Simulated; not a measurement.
# SiO+ (quartet): correlated methods under varied settings, part 2 of 2

Gaussian basis; the settings change from run to run.

### Step 8. NEVPT2(3,7)/def2-SVPD

in.yaml

```yaml
crystal:
  periodic: [false, false, false]
  atoms:
    - {symbol: Si, position_ang: [0.000000, 0.000000, 0.000000]}
    - {symbol: O, position_ang: [0.000000, 0.000000, 1.723500]}
basis:
  gaussian: {orbitals: def2-SVPD}
total_charge: 1
magnetization: {spin_polarized: false, initial_magnetization: 3}
correlation: {method: sc_nevpt2, electrons: valence, active_space: {window: {electrons: 3, orbitals: 7}, states: [{multiplicity: 4, weights: [0.5, 0.5]}]}}
scf: {lower_state_search: full}
output: {forces: true}
```

Launch:

```sh
$ dft run in.yaml --threads 1 --pin off --events-out ev --progress --plain --max-ram 2393MiB
```

Standard output:

```text
Functional definition: HF
  name "HF"
  cite "Fock, Z. Phys. 61, 126 (1930) doi:10.1007/BF01340294"
  parent pbe
  exchange = exact_x
  correlation = 0
672 factors; integrals over basis functions are off by at most 2.2e-7 eV
mean field evaluation 1: about -9877.0979 eV, gradient 3.9e1 eV
mean field evaluation 2: about -9877.1026 eV, gradient 3.9e1 eV
mean field evaluation 4: about -9881.5875 eV, gradient 8.9e0 eV
mean field evaluation 8: about -9882.0490 eV, gradient 2.0e-1 eV
mean field evaluation 16: about -9882.0969 eV, gradient 4.3e-1 eV
mean field evaluation 32: about -9882.0493 eV, gradient 1.5e-1 eV
mean field evaluation 64: about -9882.3349 eV, gradient 2.5e-1 eV
mean field evaluation 96: about -9882.0504 eV, gradient 2.6e-2 eV
mean field evaluation 128: about -9881.4185 eV, gradient 3.5e-1 eV
mean field evaluation 160: about -9882.3197 eV, gradient 3.3e-1 eV
mean field evaluation 192: about -9881.4054 eV, gradient 1.8e-3 eV
mean field evaluation 224: about -9882.3352 eV, gradient 6.7e-4 eV
mean field evaluation 256: about -9882.0485 eV, gradient 3.5e-1 eV
mean field evaluation 288: about -9877.7973 eV, gradient 4.2e-2 eV
mean field evaluation 320: about -9882.0495 eV, gradient 2.7e-6 eV
mean field -9882.33520211 eV, -363.1691201902 hartree, gradient 2.4e-6 eV, S^2 3.750000; 20 other end points of the search recorded, 0 dependent functions left out
reference -9882.33520211 eV, -363.1691201902 hartree; 12, 9 occupied and 35, 38 virtual orbitals, 672 factors
state -9882.39854181 eV, -363.1714478813 hartree
state -9882.08455006 eV, -363.1599088971 hartree
state -9882.39854181 eV, -363.1714478813 hartree; corrected -9887.53011757 eV, -363.3600298122 hartree
state -9882.08455006 eV, -363.1599088971 hartree; corrected -9887.23411509 eV, -363.3491519216 hartree
state -9881.51180906 eV, -363.1388610536 hartree
state -9881.50967119 eV, -363.1387824884 hartree
state -9881.51180906 eV, -363.1388610536 hartree; corrected -9885.88988792 eV, -363.2997524843 hartree
state -9881.50967119 eV, -363.1387824884 hartree; corrected -9885.88744196 eV, -363.2996625968 hartree
state -9882.39854181 eV, -363.1714478813 hartree; corrected -9887.53011757 eV, -363.3600298122 hartree
state -9882.08455006 eV, -363.1599088971 hartree; corrected -9887.23411509 eV, -363.3491519216 hartree
the calculation of the forces begins
Total energy: -9887.38211633 eV, -363.3545908669 hartree
Atom 0 at     0.000000     0.000000     0.000000 Å, force    -0.000000    -0.000000    -0.974976 eV/Å
Atom 1 at     0.000000     0.000000     1.723500 Å, force     0.000000     0.000000     0.974976 eV/Å
Dipole moment:    -0.000000    -0.000000    -0.647604 e Å
```

Wall time 14 s (1 thread of Arm Neoverse V2, shared host).

From the report: 19 determinants; active occupations (of the averaged states) 1.00, 1.00, 0.50, 0.50, 0.00, 0.00, 0.00.

### Step 9. MP2 on UHF/6-31G

in.yaml

```yaml
crystal:
  periodic: [false, false, false]
  atoms:
    - {symbol: Si, position_ang: [0.000000, 0.000000, 0.000000]}
    - {symbol: O, position_ang: [0.000000, 0.000000, 1.723500]}
basis:
  gaussian: {orbitals: 6-31G}
total_charge: 1
magnetization: {spin_polarized: true, initial_magnetization: 3}
correlation: {method: mp2, electrons: outside_noble_gas}
scf: {lower_state_search: full}
output: {forces: true}
```

The command is unchanged.

Standard output:

```text
Functional definition: HF
  name "HF"
  cite "Fock, Z. Phys. 61, 126 (1930) doi:10.1007/BF01340294"
  parent pbe
  exchange = exact_x
  correlation = 0
215 factors; integrals over basis functions are off by at most 1.4e-4 eV
mean field evaluation 1: about -9880.4938 eV, gradient 2.8e1 eV
mean field evaluation 2: about -9880.6495 eV, gradient 2.8e1 eV
mean field evaluation 4: about -9884.6816 eV, gradient 2.3e0 eV
mean field evaluation 8: about -9884.8319 eV, gradient 3.1e-1 eV
mean field evaluation 16: about -9884.8397 eV, gradient 1.5e-5 eV
mean field evaluation 32: about -9885.0888 eV, gradient 9.5e-6 eV
mean field evaluation 64: about -9884.8396 eV, gradient 7.8e-2 eV
mean field evaluation 96: about -9881.5352 eV, gradient 2.0e1 eV
mean field evaluation 128: about -9885.0888 eV, gradient 1.6e-3 eV
mean field evaluation 160: about -9884.5289 eV, gradient 4.2e0 eV
mean field evaluation 192: about -9884.8397 eV, gradient 1.4e-4 eV
mean field evaluation 224: about -9885.0743 eV, gradient 3.6e-1 eV
mean field evaluation 256: about -9884.8372 eV, gradient 5.1e-1 eV
mean field evaluation 288: about -9884.4141 eV, gradient 1.9e-1 eV
mean field evaluation 320: about -9880.5910 eV, gradient 9.3e0 eV
mean field evaluation 352: about -9885.0828 eV, gradient 7.3e-1 eV
mean field evaluation 384: about -9879.1458 eV, gradient 8.0e0 eV
mean field evaluation 416: about -9884.4001 eV, gradient 3.0e-1 eV
mean field -9885.08879073 eV, -363.2703127056 hartree, gradient 9.5e-6 eV, S^2 3.796261; 24 other end points of the search recorded, 0 dependent functions left out
6 core orbitals not correlated: weight in the atoms' cores, before any rotation towards them, 1.000 or more for the frozen orbitals, at most 0.000 for the correlated occupied ones
reference -9885.08879073 eV, -363.2703127056 hartree; 6, 3 occupied and 10, 13 virtual orbitals, 215 factors
second order -2.64409706 eV of doubles, -0.00000000 eV of singles
the calculation of the forces begins
mean field evaluation 448: about -9885.0888 eV, gradient 9.5e-6 eV
Total energy: -9887.73288779 eV, -363.3674814802 hartree
Atom 0 at     0.000000     0.000000     0.000000 Å, force     0.000000     0.000000    -1.739656 eV/Å
Atom 1 at     0.000000     0.000000     1.723500 Å, force     0.000000    -0.000000     1.739656 eV/Å
Dipole moment:     0.000000    -0.000000    -0.917908 e Å
```

Wall time 0.57 s (1 thread of Arm Neoverse V2, shared host).

From the report: ⟨S²⟩ of the determinant 3.796 (pure quartet: 3.75).

### Step 10. CCSD(T) on UHF/6-31G*

in.yaml

```yaml
crystal:
  periodic: [false, false, false]
  atoms:
    - {symbol: Si, position_ang: [0.000000, 0.000000, 0.000000]}
    - {symbol: O, position_ang: [0.000000, 0.000000, 1.723500]}
basis:
  gaussian: {orbitals: "6-31G*"}
total_charge: 1
magnetization: {spin_polarized: true, initial_magnetization: 3}
correlation: {method: ccsd_t, electrons: all}
scf: {lower_state_search: off}
```

Launched as before.

Standard output:

```text
Functional definition: HF
  name "HF"
  cite "Fock, Z. Phys. 61, 126 (1930) doi:10.1007/BF01340294"
  parent pbe
  exchange = exact_x
  correlation = 0
these checks for a lower state are left out or cut short: stability, starts, cluster_reference, orbital_swaps, neighbouring_geometries, increment
292 factors; integrals over basis functions are off by at most 7.2e-4 eV
mean field evaluation 1: about -9881.5934 eV, gradient 3.0e1 eV
mean field evaluation 2: about -9881.6225 eV, gradient 3.0e1 eV
mean field evaluation 4: about -9885.9137 eV, gradient 2.4e0 eV
mean field evaluation 8: about -9886.0113 eV, gradient 1.6e-1 eV
mean field -9886.01179854 eV, -363.3042326168 hartree, gradient 4.1e-6 eV, S^2 3.787490; 0 other end points of the search recorded, 0 dependent functions left out
reference -9886.01179854 eV, -363.3042326168 hartree; 12, 9 occupied and 22, 25 virtual orbitals, 292 factors
second order -4.81309773 eV of doubles, -0.00000000 eV of singles
cycle   1  -5.13699201 eV  change   -3.2e-1 eV  update   7.4e-2
cycle   2  -5.34515090 eV  change   -2.1e-1 eV  update   2.9e-2
cycle   3  -5.42728615 eV  change   -8.2e-2 eV  update   2.0e-2
cycle   4  -5.42558658 eV  change    1.7e-3 eV  update   6.7e-3
cycle   5  -5.42638177 eV  change   -8.0e-4 eV  update   3.2e-3
cycle   6  -5.42778082 eV  change   -1.4e-3 eV  update   2.1e-3
cycle   7  -5.42806385 eV  change   -2.8e-4 eV  update   1.5e-3
cycle   8  -5.42899458 eV  change   -9.3e-4 eV  update   1.0e-3
cycle   9  -5.42916056 eV  change   -1.7e-4 eV  update   5.2e-4
cycle  10  -5.42908670 eV  change    7.4e-5 eV  update   2.2e-4
cycle  11  -5.42915645 eV  change   -7.0e-5 eV  update   1.0e-4
cycle  12  -5.42913941 eV  change    1.7e-5 eV  update   5.2e-5
cycle  13  -5.42912937 eV  change    1.0e-5 eV  update   2.3e-5
perturbative correction -0.14740530 eV, -0.0054170447 hartree
Total energy: -9891.58833320 eV, -363.5091664857 hartree
Checks for a lower state left out: stability, starts, cluster_reference, orbital_swaps, neighbouring_geometries, increment
```

Run time: 0.72 s. Hardware: 1 thread of Arm Neoverse V2, shared host.

From the report: ⟨S²⟩ of the determinant 3.787 (pure quartet: 3.75); correlation -5.5765 eV; T1 0.018; largest double amplitude 0.07.

### Step 11. The runs in one table

 † marks a result that the program doubts.

| level | correlated | functions | energy (eV) | time |
| --- | --- | --- | --- | --- |
| MP2 on UHF/STO-3G | outside noble gas | 14 | -9772.5904 | 0.24 s |
| HF/def2-mTZVP (relativity set) |  | 46 | -9903.5191 | 0.87 s |
| CISD/cc-pVTZ | outside noble gas | 64 | -9893.9340 | 9 s |
| CCSDT on ROHF/6-31G † | valence | 22 | -9888.1026 | 1.1 s |
| BCCD(T)/aug-cc-pVDZ (on r2SCAN orbitals) | outside noble gas | 50 | -9892.8463 | 16 s |
| BCCD(T)/6-31G* (beside a point charge, on B3LYP orbitals) | outside noble gas | 34 | -9893.9875 | 7 s |
| NEVPT2(3,7)/def2-SVPD (mean of several states) | valence | 47 | -9887.3821 | 14 s |
| MP2 on UHF/6-31G | outside noble gas | 22 | -9887.7329 | 0.57 s |
| CCSD(T) on UHF/6-31G* | all | 34 | -9891.5883 | 0.72 s |

### Step 12. Results

The summary covers parts 1 to 2.

```
quantity                                           value
    runs                                               9
quickest                       MP2 on UHF/STO-3G, 0.24 s
 slowest  BCCD(T)/aug-cc-pVDZ (on r2SCAN orbitals), 16 s
```

Total energies in different bases, with other cores or another treatment of relativity can't be set against each other. BCCD(T)/aug-cc-pVDZ (on r2SCAN orbitals) took 65 times as long as MP2 on UHF/STO-3G; the jobs differ in more than the method.
